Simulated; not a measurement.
hcp Zn, treated with LDA (PAW).

Settings: plane-wave cutoff 520 eV, 30×30×14 k mesh (along the axes of the cell as run), Fermi–Dirac smearing of the program's default width, scalar-relativistic PAW data made under PBE.

Computed at the level's own relaxed cell.

```yaml
crystal:
  lattice:
    - [2.55934, 0.00000, 0.00000]
    - [-1.27967, 2.21645, 0.00000]
    - [0.00000, 0.00000, 4.80298]
  atoms:
    - { symbol: Zn, position: [0.66667, 0.33333, 0.75000] }
    - { symbol: Zn, position: [0.33333, 0.66667, 0.25000] }
```

Problem. Give the elastic tensor (Voigt notation, GPa, ions relaxed, in the Cartesian axes of the cell as printed).

Solution. 
```
  241.5    58.4    63.0     0.0     0.0     0.0
   58.4   241.5    63.0     0.0     0.0     0.0
   63.0    63.0    92.8     0.0     0.0     0.0
    0.0     0.0     0.0    45.9     0.0     0.0
    0.0     0.0     0.0     0.0    45.9     0.0
    0.0     0.0     0.0     0.0     0.0    91.6
```

Measured, for comparison: elastic constant C11 177 GPa, elastic constant C12 34.8 GPa, elastic constant C44 45.9 GPa, elastic constant C33 68.5 GPa (0 K, extrapolated to 0 K; zero-point effects included; as tabulated in Galib et al. (2023), arXiv:2209.08184). Computed less measured: elastic constant C11 +37 %, elastic constant C12 +68 %, elastic constant C44 +0.0 %, elastic constant C33 +35 %.
